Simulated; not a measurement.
Results of PBE-D4 (PAW) for rock-salt RbF.

Numerical settings: plane-wave cutoff 520 eV, 10×10×10 k mesh, Fermi–Dirac smearing 0.01 eV, scalar-relativistic PAW data made under PBE.

Response to compression and expansion:

```csv
V (Å³/atom),P (GPa),direct gap at Γ (eV),smallest gap on the k mesh (eV)
21.835,1.87,5.947,5.822
22.299,1.17,5.842,5.741
22.764,0.55,5.741,5.663
23.229,0.00,5.644,5.586
23.693,-0.49,5.552,5.512
24.158,-0.92,5.463,5.439
24.622,-1.31,5.378,5.360
```

The fundamental gap (5.59 eV at the equilibrium volume, with added k points) lies elsewhere than Γ–Γ.

Measured, for comparison: band gap 10.3 eV (temperature not stated, no zero-point or thermal correction; as tabulated in Aguado et al. (1998), arXiv:cond-mat/9809176).

Spin–orbit coupling is not included.

The program is an electronic-structure code.
